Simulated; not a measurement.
In plane-wave PAW LDA, WSe$_{2}$ in the hexagonal phase (P6_3/mmc; W on 2c, Se on 4f) relaxes to a = 3.250 Å, c = 12.818 Å. W has 6 nearest neighbours from 2.51 Å (trigonal prismatic); Se has 3 nearest neighbours from 2.51 Å (trigonal pyramidal). Against the elements it lies at -59 kJ/mol-atom, with no fitted shifts.

It is gapped at this level: 0.86 eV (indirect). The valence maximum lies at Γ and the conduction minimum on the K–Γ line, 45 % of the way from K (6 equivalent valleys). The electron mass is 0.39, 0.42, 0.50 mₑ (principal values). The hole mass is 0.75, 0.75, 1.2 mₑ (principal values).

The relaxed-ion elastic constants in GPa are C11 = 211, C12 = 40.4, C13 = 12.3, C33 = 51.8, C44 = 20.9. The elastic constants imply a Debye temperature near 256 K. Perturbation theory gives ε∞ = 15.3 (xx = yy), 8.06 (zz). Letting the ions move raises it to ε0 = 15.6 (xx = yy), 8.15 (zz). Born charges are W -1.21, Se +0.60 e. The phonon dispersion is stable (no imaginary branch). Without the LO–TO term the highest mode at Γ lies at 310 cm^-1.

Measured, for comparison: gap (eV) 1.20 [bulk 2H; room temperature; as given in Carlos M. O. Bastos, Rafael Besse, Juarez L. F. Da Silva et al., Physical Review Materials (2019), arXiv:1903.08112] against 0.86 (no spin–orbit coupling); a (Å) 3.282 [room temperature; 300 K; as given in arXiv:1605.07067] against 3.250; c (Å) 12.960 [room temperature; 300 K; as given in arXiv:1605.07067] against 12.818. The calculation is for a static lattice.

The LDA relaxation kept the symmetry of its start. The run is not spin-polarised. A crystal of weakly bound layers computed without a dispersion correction: the cell and the soft elastic constants depend strongly on that. The references are the lowest solids computed at this level, not always the standard phases. Scalar-relativistic: spin–orbit coupling is off unless named, which matters more the heavier the elements.

Potentials: the later of the program's two PAW sets.
